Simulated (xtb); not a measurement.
xtb input (GFN1-xTB):

```bash
xtb mol.xyz --gfn 1 --sp --chrg 0 --uhf 1
```
mol.xyz:
```
9

C      0.01044234    -0.73326621     0.74046999
C     -0.15364340     0.65046493     0.77255556
C      0.15544107    -0.77669827    -0.64508207
C     -0.01056125     0.74161569    -0.74890149
H      0.02128176    -1.49441527     1.50909674
H     -0.31709518     1.38230009     1.54857521
H      0.31959054    -1.55752538    -1.37162848
H      0.86224415     1.29066649    -1.11134566
H     -0.89609388     1.08627730    -1.28894976
```

Output:

```
-----------------------------------------------------------
     |                   =====================                   |
     |                           x T B                           |
     |                   =====================                   |
     |                         S. Grimme                         |
     |          Mulliken Center for Theoretical Chemistry        |
     |                    University of Bonn                     |
      -----------------------------------------------------------

   xtb is free software: you can redistribute it and/or modify it under
   the terms of the GNU Lesser General Public License as published by
   the Free Software Foundation, either version 3 of the License, or
   (at your option) any later version.

   xtb is distributed in the hope that it will be useful,
   but WITHOUT ANY WARRANTY; without even the implied warranty of
   MERCHANTABILITY or FITNESS FOR A PARTICULAR PURPOSE.  See the
   GNU Lesser General Public License for more details.

   Cite this work as:
   * C. Bannwarth, E. Caldeweyher, S. Ehlert, A. Hansen, P. Pracht,
     J. Seibert, S. Spicher, S. Grimme, WIREs Comput. Mol. Sci., 2020, 11,
     e01493. DOI: 10.1002/wcms.1493

   for GFN2-xTB:
   * C. Bannwarth, S. Ehlert and S. Grimme., J. Chem. Theory Comput., 2019,
     15, 1652-1671. DOI: 10.1021/acs.jctc.8b01176
   for GFN1-xTB:
   * S. Grimme, C. Bannwarth, P. Shushkov, J. Chem. Theory Comput., 2017,
     13, 1989-2009. DOI: 10.1021/acs.jctc.7b00118
   for GFN0-xTB:
   * P. Pracht, E. Caldeweyher, S. Ehlert, S. Grimme, ChemRxiv, 2019, preprint.
     DOI: 10.26434/chemrxiv.8326202.v1
   for GFN-FF:
   * S. Spicher and S. Grimme, Angew. Chem. Int. Ed., 2020, 59, 15665-15673.
     DOI: 10.1002/anie.202004239

   for ALPB and GBSA implicit solvation:
   * S. Ehlert, M. Stahn, S. Spicher, S. Grimme, J. Chem. Theory Comput.,
     2021, 17, 4250-4261. DOI: 10.1021/acs.jctc.1c00471

   for ddCOSMO and CPCM-X implicit solvation:
   * M. Stahn, S. Ehlert, S. Grimme, J. Phys. Chem. A,
     2023, XX, XXXX-XXXX. DOI: 10.1021/acs.jpca.3c04382

   for DFT-D4:
   * E. Caldeweyher, C. Bannwarth and S. Grimme, J. Chem. Phys., 2017,
     147, 034112. DOI: 10.1063/1.4993215
   * E. Caldeweyher, S. Ehlert, A. Hansen, H. Neugebauer, S. Spicher,
     C. Bannwarth and S. Grimme, J. Chem. Phys., 2019, 150, 154122.
     DOI: 10.1063/1.5090222
   * E. Caldeweyher, J.-M. Mewes, S. Ehlert and S. Grimme, Phys. Chem. Chem. Phys.
     2020, 22, 8499-8512. DOI: 10.1039/D0CP00502A

   for sTDA-xTB:
   * S. Grimme and C. Bannwarth, J. Chem. Phys., 2016, 145, 054103.
     DOI: 10.1063/1.4959605

   in the mass-spec context:
   * V. Asgeirsson, C. Bauer and S. Grimme, Chem. Sci., 2017, 8, 4879.
[...]
             Fermi-level           -0.3385778 Eh           -9.2132 eV

 SCC (total)                   0 d,  0 h,  0 min,  0.011 sec
 SCC setup                      ...        0 min,  0.000 sec (  1.452%)
 Dispersion                     ...        0 min,  0.000 sec (  0.706%)
 classical contributions        ...        0 min,  0.000 sec (  0.310%)
 integral evaluation            ...        0 min,  0.003 sec ( 23.595%)
 iterations                     ...        0 min,  0.003 sec ( 26.548%)
 molecular gradient             ...        0 min,  0.005 sec ( 44.872%)
 printout                       ...        0 min,  0.000 sec (  2.315%)

         :::::::::::::::::::::::::::::::::::::::::::::::::::::
         ::                     SUMMARY                     ::
         :::::::::::::::::::::::::::::::::::::::::::::::::::::
         :: total energy             -11.022497263830 Eh    ::
         :: gradient norm              0.012424013789 Eh/a0 ::
         :: HOMO-LUMO gap              3.484028277552 eV    ::
         ::.................................................::
         :: SCC energy               -11.193639511943 Eh    ::
         :: -> electrostatic           0.000405844564 Eh    ::
         :: repulsion energy           0.173442155712 Eh    ::
         :: dispersion energy         -0.002299907598 Eh    ::
         :: halogen bond corr.         0.000000000000 Eh    ::
         :: add. restraining           0.000000000000 Eh    ::
         :: total charge              -0.000000000000 e     ::
         :::::::::::::::::::::::::::::::::::::::::::::::::::::

           -------------------------------------------------
          |                Property Printout                |
           -------------------------------------------------

    * Orbital Energies and Occupations

         #    Occupation            Energy/Eh            Energy/eV
      -------------------------------------------------------------
         1        2.0000           -0.6698231             -18.2268
         2        2.0000           -0.6217293             -16.9181
         3        2.0000           -0.6092053             -16.5773
         4        2.0000           -0.5699085             -15.5080
         5        2.0000           -0.5613182             -15.2742
         6        2.0000           -0.5411586             -14.7257
         7        2.0000           -0.5100281             -13.8786
         8        2.0000           -0.4697936             -12.7837
         9        2.0000           -0.4662644             -12.6877
        10        2.0000           -0.4458639             -12.1326
        11        1.0000           -0.3454943              -9.4014 (HOMO)
        12                         -0.2174586              -5.9174 (LUMO)
        13                         -0.1156847              -3.1479
        14                         -0.0963112              -2.6208
        15                         -0.0875325              -2.3819
        16                         -0.0845914              -2.3019
        17                         -0.0628266              -1.7096
        18                          0.0132046               0.3593
Note: The following floating-point exceptions are signalling: IEEE_DENORMAL
normal termination of xtb
        19                          0.0987260               2.6865
        20                          0.2047418               5.5713
        21                          0.2343390               6.3767
        22                          0.2854576               7.7677
       ...                                ...                  ...
        26                          0.7804441              21.2370
      -------------------------------------------------------------
                  HL-Gap            0.1280357 Eh            3.4840 eV
             Fermi-level           -0.3385778 Eh           -9.2132 eV

  Mulliken/CM5 charges         n(s)   n(p)   n(d)
     1C    -0.02786 -0.08271   1.062  2.966  0.000
     2C    -0.04726 -0.10484   1.084  2.964  0.000
     3C    -0.04726 -0.10484   1.084  2.964  0.000
     4C    -0.03626 -0.13508   1.026  3.010  0.000
     5H     0.02759  0.08172   0.972  0.000  0.000
     6H     0.03354  0.08725   0.966  0.000  0.000
     7H     0.03354  0.08725   0.966  0.000  0.000
     8H     0.03198  0.08562   0.968  0.000  0.000
     9H     0.03198  0.08562   0.968  0.000  0.000

Wiberg/Mayer (AO) data.
largest (>0.10) Wiberg bond orders for each atom

 ---------------------------------------------------------------------------
     #   Z sym  total        # sym  WBO       # sym  WBO       # sym  WBO
 ---------------------------------------------------------------------------
     1   6 C    3.988 --     2 C    1.469     3 C    1.469     5 H    0.975
     2   6 C    3.734 --     1 C    1.469     4 C    1.012     6 H    0.977
                             3 C    0.258
     3   6 C    3.734 --     1 C    1.469     4 C    1.012     7 H    0.977
                             2 C    0.258
     4   6 C    3.995 --     2 C    1.012     3 C    1.012     9 H    0.968
                             8 H    0.968
     5   1 H    1.001 --     1 C    0.975
     6   1 H    1.001 --     2 C    0.977
     7   1 H    1.001 --     3 C    0.977
     8   1 H    1.008 --     4 C    0.968
     9   1 H    1.008 --     4 C    0.968
 ---------------------------------------------------------------------------

Topologies differ in total number of bonds
Writing topology from bond orders to xtbtopo.mol

 dipole moment from electron density (au)
     X       Y       Z
  -0.0010   0.0685  -0.0691  total (Debye):    0.247

           -------------------------------------------------
          | TOTAL ENERGY              -11.022497263830 Eh   |
          | GRADIENT NORM               0.012424013789 Eh/α |
          | HOMO-LUMO GAP               3.484028277552 eV   |
           -------------------------------------------------

------------------------------------------------------------------------
------------------------------------------------------------------------
 total:
 SCF:
```
